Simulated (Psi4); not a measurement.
# C2H3F (SMILES C=CF): revPBE/def2-TZVP, part 2 of 2

Psi4 1.11. Earlier steps stand in the parts before.

**3. The triplet: energy and gradient at U-revPBE/def2-TZVP**

Contents of job.dat:

```
memory 1600 MB

molecule {
  0 3
  C     -0.536200     0.076400    -0.442800
  C      0.490000    -0.016300     0.376600
  F      0.966200    -1.192400     0.795500
  H     -1.043900    -0.803300    -0.816600
  H     -0.880200     1.054100    -0.749700
  H      1.046100     0.817400     0.790700
  symmetry c1
  no_reorient
  no_com
}

set basis def2-TZVP
set reference uks
set puream true
set e_convergence 1e-09
set d_convergence 1e-08
set scf_type pk
set dft_radial_points 99
set dft_spherical_points 590
set maxiter 100

e, wfn = gradient("revpbe", return_wfn=True)
oeprop(wfn, "WIBERG_LOWDIN_INDICES", "MAYER_INDICES", "DIPOLE", title="REVPBE")
print_variables()
```

On the command line:

```sh
psi4 -i job.dat -o job.out -n 1
```

job.out:

```text
Psi4 1.11 release

gradient() will perform analytic gradient computation.

   => Loading Basis Set <=

    Name: DEF2-TZVP
    Role: ORBITAL
    Keyword: BASIS

         ---------------------------------------------------------
                                   SCF
                              UKS Reference
                        1 Threads,   1525 MiB Core
         ---------------------------------------------------------

  ==> Geometry <==

    Molecular point group: c1
    Full point group: C1

    Geometry (in Angstrom), charge = 0, multiplicity = 3:

       Center              X                  Y                   Z               Mass
    ------------   -----------------  -----------------  -----------------  -----------------
         C           -0.536200000000     0.076400000000    -0.442800000000    12.000000000000
         C            0.490000000000    -0.016300000000     0.376600000000    12.000000000000
         F            0.966200000000    -1.192400000000     0.795500000000    18.998403162730
         H           -1.043900000000    -0.803300000000    -0.816600000000     1.007825032230
         H           -0.880200000000     1.054100000000    -0.749700000000     1.007825032230
         H            1.046100000000     0.817400000000     0.790700000000     1.007825032230

  Running in c1 symmetry.

  Rotational constants: A =      2.09679  B =      0.25354  C =      0.22621 [cm^-1]
  Rotational constants: A =  62860.24809  B =   7601.06252  C =   6781.74217 [MHz]
  Nuclear repulsion =   67.793297819280994

  Charge       = 0
  Multiplicity = 3
  Electrons    = 24
  Nalpha       = 13
  Nbeta        = 11

  ==> Algorithm <==

  SCF Algorithm Type is PK.
  DIIS enabled.
  MOM disabled.
  Fractional occupation disabled.
  Guess Type is SAD.
  Energy threshold   = 1.00e-09
  Density threshold  = 1.00e-08
  Integral threshold = 1.00e-12

  ==> Primary Basis <==

  Basis Set: DEF2-TZVP
    Blend: DEF2-TZVP
    Number of shells: 45
    Number of basis functions: 111
    Number of Cartesian functions: 126
    Spherical Harmonics?: true
    Max angular momentum: 3

  ==> DFT Potential <==

   => LibXC <=

    Version 7.1.2

   => Composite Functional: REVPBE <=

    revPBE GGA Exchange-Correlation Functional

    Deriv               =              1
    GGA                 =           TRUE
    Meta                =          FALSE

    Exchange Hybrid     =          FALSE
    MP2 Hybrid          =          FALSE

   => Exchange Functionals <=

    1.0000   XC_GGA_X_PBE_R

   => Correlation Functionals <=

    1.0000     XC_GGA_C_PBE

   => LibXC Density Thresholds  <==

    XC_GGA_C_PBE:  1.00E-12
    XC_GGA_X_PBE_R:  1.00E-15

   => Molecular Quadrature <=

    Radial Scheme          =       TREUTLER
    Pruning Scheme         =           NONE
    Nuclear Scheme         =       TREUTLER

    Blocking Scheme        =         OCTREE
    BS radius alpha        =              1
    Pruning alpha          =              1
    Radial Points          =             99
    Spherical Points       =            590
    Total Points           =         335940
    Total Blocks           =           2441
    Max Points             =            256
    Max Functions          =            110
    Weights Tolerance      =       1.00E-15

  ==> Integral Setup <==

  Using in-core PK algorithm.
   Calculation information:
      Number of atoms:                   6
      Number of AO shells:              45
      Number of primitives:             78
      Number of atomic orbitals:       126
      Number of basis functions:       111

      Integral cutoff                 1.00e-12
      Number of threads:                 1

  Performing in-core PK
  Using 38644872 doubles for integral storage.
  We computed 513026 shell quartets total.
  Whereas there are 536130 unique shell quartets.

  ==> DiskJK: Disk-Based J/K Matrices <==

    J tasked:                  Yes
    K tasked:                   No
    wK tasked:                  No
    Memory [MiB]:             1029
    Schwarz Cutoff:          1E-12

  Cached 11.1% of DFT collocation blocks in 0.099 [GiB].

  Minimum eigenvalue in the overlap matrix is 1.8363301983E-04.
  Reciprocal condition number of the overlap matrix is 2.6776870998E-05.
    Using symmetric orthogonalization.

  ==> Pre-Iterations <==

  SCF Guess: Superposition of Atomic Densities via on-the-fly atomic UHF (no occupation information).

   -------------------------
    Irrep   Nso     Nmo
   -------------------------
     A        111     111
   -------------------------
    Total     111     111
   -------------------------

  ==> Iterations <==

                        Total Energy        Delta E     RMS |[F,P]|

   @UKS iter SAD:  -177.38283926663777   -1.77383e+02   0.00000e+00
   @UKS iter   1:  -177.20907471039942    1.73765e-01   8.63023e-03 DIIS/ADIIS
   @UKS iter   2:  -176.13067236901554    1.07840e+00   1.44175e-02 DIIS/ADIIS
   @UKS iter   3:  -177.66528069091112   -1.53461e+00   1.69708e-03 DIIS/ADIIS
   @UKS iter   4:  -177.66646895026469   -1.18826e-03   1.64747e-03 DIIS/ADIIS
   @UKS iter   5:  -177.67722716971866   -1.07582e-02   1.32078e-04 DIIS/ADIIS
   @UKS iter   6:  -177.67732778091784   -1.00611e-04   5.31697e-05 DIIS
   @UKS iter   7:  -177.67734192363417   -1.41427e-05   2.14099e-05 DIIS
   @UKS iter   8:  -177.67734438170962   -2.45808e-06   5.18522e-06 DIIS
   @UKS iter   9:  -177.67734452469756   -1.42988e-07   1.06460e-06 DIIS
   @UKS iter  10:  -177.67734453305525   -8.35769e-09   3.30188e-07 DIIS
   @UKS iter  11:  -177.67734453394590   -8.90651e-10   3.59361e-08 DIIS
   @UKS iter  12:  -177.67734453395667   -1.07718e-11   1.07475e-08 DIIS
   @UKS iter  13:  -177.67734453395752   -8.52651e-13   1.89096e-09 DIIS
  Energy and wave function converged.
[... 8 lines left out ...]
   @Spin Contamination Metric:   6.873959663E-03
   @S^2 Expected:                2.000000000E+00
   @S^2 Observed:                2.006873960E+00
   @S   Expected:                1.000000000E+00
   @S   Observed:                1.000000000E+00
[... 36 lines left out ...]
    Final Occupation by Irrep:
[... 6 lines left out ...]
  @UKS Final Energy:  -177.67734453395752
[... 3 lines left out ...]
    Nuclear Repulsion Energy =             67.7932978192809941
    One-Electron Energy =                -377.2857533691645813
    Two-Electron Energy =                 154.2220972624081128
    DFT Exchange-Correlation Energy =     -22.4069862464820559
    Empirical Dispersion Energy =           0.0000000000000000
    VV10 Nonlocal Energy =                  0.0000000000000000
    Total Energy =                       -177.6773445339575233
[... 23 lines left out ...]
 Dipole X            :        -14.4256987           14.2496688           -0.1760299
 Dipole Y            :         17.9362490          -17.5797442            0.3565048
 Dipole Z            :        -11.4652950           11.3132234           -0.1520716
[... 92 lines left out ...]
    Weights Tolerance      =       1.00E-15
[... 24 lines left out ...]
 Dipole X            :        -14.4256987           14.2496688           -0.1760299
 Dipole Y            :         17.9362490          -17.5797442            0.3565048
 Dipole Z            :        -11.4652950           11.3132234           -0.1520716
[... 20 lines left out ...]
    1    -0.02910912232782
    2     0.98237547175675
    3     0.00071385745073
    4     0.01594828161050
    5     0.00005946176597
    6     0.00000000000000

  Alpha Contribution:
  Irrep: 1 Size: 6 x 6

                 1                   2                   3                   4                   5

    1     0.00000000000000     0.46417584514959    -0.01484768092110     0.47555586984600     0.47203203906318
    2     0.46417584514959     0.00000000000000     0.44519107373912     0.00361996482474     0.00863240408031
    3    -0.01484768092110     0.44519107373912     0.00000000000000     0.00572790049238     0.00741897453551
    4     0.47555586984600     0.00361996482474     0.00572790049238     0.00000000000000    -0.00129963550165
    5     0.47203203906318     0.00863240408031     0.00741897453551    -0.00129963550165     0.00000000000000
    6    -0.01270928104147     0.49123237202124     0.00117916734251     0.00697651716629     0.00057919405477

                 6

    1    -0.01270928104147
    2     0.49123237202124
    3     0.00117916734251
    4     0.00697651716629
    5     0.00057919405477
    6     0.00000000000000

  Beta Contribution:
  Irrep: 1 Size: 6 x 6

                 1                   2                   3                   4                   5

    1     0.00000000000000     0.51689745340902     0.00763404988678     0.47262340962411     0.46763605794184
    2     0.51689745340902     0.00000000000000     0.69681902610421     0.00701307293018     0.01269021319953
    3     0.00763404988678     0.69681902610421     0.00000000000000     0.00539935790558     0.00697960102767
    4     0.47262340962411     0.00701307293018     0.00539935790558     0.00000000000000    -0.00286395197204
    5     0.46763605794184     0.01269021319953     0.00697960102767    -0.00286395197204     0.00000000000000
    6    -0.01639984128635     0.49114309973550    -0.00046530989178     0.00897176444422    -0.00051973228880

                 6

    1    -0.01639984128635
    2     0.49114309973550
    3    -0.00046530989178
    4     0.00897176444422
    5    -0.00051973228880
    6     0.00000000000000

  Atomic Valences:

 #  #
 Irrep: 1
      1:    2.832597921671587
      2:    3.137414525193442
      3:    1.161036160220873
      4:    0.981724269759797
      5:    0.971285164140310
      6:    0.969987950256126

  Wiberg Bond Indices using Orthogonal Lowdin Orbitals:

  Total Bond Index:
  Irrep: 1 Size: 6 x 6

                 1                   2                   3                   4                   5

    1     0.00000000000000     1.74662464334427     0.17969258659600     0.89893570194847     0.89121970833761
    2     1.74662464334427     0.00000000000000     1.85655790428514     0.12088382484999     0.13032067639731
    3     0.17969258659600     1.85655790428514     0.00000000000000     0.00828433734893     0.01086577180007
    4     0.89893570194847     0.12088382484999     0.00828433734893     0.00000000000000     0.02952133222431
    5     0.89121970833761     0.13032067639731     0.01086577180007     0.02952133222431     0.00000000000000
    6     0.11030658451919     0.89365484943208     0.05079466082692     0.01182475651018     0.00398350221180

                 6

    1     0.11030658451919
    2     0.89365484943208
    3     0.05079466082692
    4     0.01182475651018
    5     0.00398350221180
    6     0.00000000000000

  Alpha Contribution:
  Irrep: 1 Size: 6 x 6

                 1                   2                   3                   4                   5

    1     0.00000000000000     1.05911400967816     0.07441211425855     0.46330958004876     0.45898291322933
    2     1.05911400967816     0.00000000000000     0.86847939892787     0.06300359159713     0.06752886166529
    3     0.07441211425855     0.86847939892787     0.00000000000000     0.00406251707668     0.00568457157965
    4     0.46330958004876     0.06300359159713     0.00406251707668     0.00000000000000     0.01493144448105
    5     0.45898291322933     0.06752886166529     0.00568457157965     0.01493144448105     0.00000000000000
    6     0.05838952201514     0.46066169468513     0.02544854795281     0.00600115760771     0.00200660418345

                 6

    1     0.05838952201514
    2     0.46066169468513
    3     0.02544854795281
    4     0.00600115760771
    5     0.00200660418345
    6     0.00000000000000

  Beta Contribution:
  Irrep: 1 Size: 6 x 6

                 1                   2                   3                   4                   5

    1     0.00000000000000     0.68751063366612     0.10528047233745     0.43562612189971     0.43223679510828
    2     0.68751063366612     0.00000000000000     0.98807850535727     0.05788023325286     0.06279181473202
    3     0.10528047233745     0.98807850535727     0.00000000000000     0.00422182027224     0.00518120022042
    4     0.43562612189971     0.05788023325286     0.00422182027224     0.00000000000000     0.01458988774326
    5     0.43223679510828     0.06279181473202     0.00518120022042     0.01458988774326     0.00000000000000
    6     0.05191706250405     0.43299315474695     0.02534611287411     0.00582359890247     0.00197689802834

                 6

    1     0.05191706250405
    2     0.43299315474695
    3     0.02534611287411
    4     0.00582359890247
    5     0.00197689802834
    6     0.00000000000000

  Atomic Valences:

 #  #
 Irrep: 1
      1:    3.826779224745554
      2:    4.748041898308786
      3:    2.106195260857059
      4:    1.069449952881881
      5:    1.065910990971092
      6:    1.070564353500167

  Variable Map:
  ----------------------------------------------------------------------------
  "CURRENT ENERGY"              =>    -177.677344533958
  "CURRENT REFERENCE ENERGY"    =>    -177.677344533958
  "DD SOLVATION ENERGY"         =>       0.000000000000
  "DFT FUNCTIONAL TOTAL ENERGY" =>    -177.677344533958
  "DFT TOTAL ENERGY"            =>    -177.677344533958
  "DFT VV10 ENERGY"             =>       0.000000000000
  "DFT XC ENERGY"               =>     -22.406986246482
  "GRID ELECTRONS ALPHA"        =>      12.999999987666
  "GRID ELECTRONS BETA"         =>      10.999999973957
  "GRID ELECTRONS TOTAL"        =>      23.999999961623
  "NUCLEAR REPULSION ENERGY"    =>      67.793297819281
  "ONE-ELECTRON ENERGY"         =>    -377.285753369165
  "PCM POLARIZATION ENERGY"     =>       0.000000000000
  "PE ENERGY"                   =>       0.000000000000
  "SCF ITERATION ENERGY"        =>    -177.677344533958
  "SCF ITERATIONS"              =>      13.000000000000
  "SCF TOTAL ENERGY"            =>    -177.677344533958
  "TWO-ELECTRON ENERGY"         =>     154.222097262408
  "XC GRID RADIAL POINTS"       =>      99.000000000000
  "XC GRID SPHERICAL POINTS"    =>     590.000000000000
  "XC GRID TOTAL POINTS"        =>  335940.000000000000

  Array Variable Map:
  ----------------------------------------------------------------------------
  "CURRENT DIPOLE"              =>      -0.176029882110 ... -0.152071555829 1 by 3
  "CURRENT GRADIENT"            =>       0.151253342455 ... -0.001905283064 6 by 3
  "DFT TOTAL GRADIENT"          =>       0.151253342455 ... -0.001905283064 6 by 3
  "REVPBE DIPOLE"               =>      -0.176029882110 ... -0.152071555829 1 by 3
  "SCF DIPOLE"                  =>      -0.176029882110 ... -0.152071555829 1 by 3
  "SCF TOTAL ENERGIES"          =>    -177.382839266638 ... -177.677344533958 1 by 14
  "SCF TOTAL GRADIENT"          =>       0.151253342455 ... -0.001905283064 6 by 3

    Psi4 run time: 0:00:34.52
```

Run time: 36 s. Hardware: 1 thread of Intel Xeon 6975P-C (Granite Rapids), shared host; peak memory 0.62 GiB.

**4. What came out**

This closing draws on all 2 parts.

Level: revPBE/def2-TZVP.

| quantity | value |
| --- | --- |
| singlet: total energy | -177.84493 Eh |
| singlet: dipole moment | 1.18 D |
| singlet: HOMO energy | -6.41 eV |
| singlet: LUMO energy | -0.68 eV |
| singlet: HOMO–LUMO gap | 5.73 eV |
| triplet: total energy | -177.67734 Eh |
| triplet: dipole moment | 1.08 D |
| triplet: HOMO energy (highest over α and β) | -1.93 eV |
| triplet: ⟨S²⟩ | 2.007 |
| triplet: largest force on an atom | 10.357 eV/Å |
| vertical energy of the triplet above the singlet | 4.560 eV |

At this shape the triplet lies 4.56 eV (440 kJ/mol) above the singlet. Mulliken charges (singlet) run from -0.26 on C1 to +0.12 on H4. At revPBE/def2-TZVP: Experiment gives 1.43 D for the dipole moment (NIST CCCBDB), so the computed value is 0.25 D (18 %) too low.
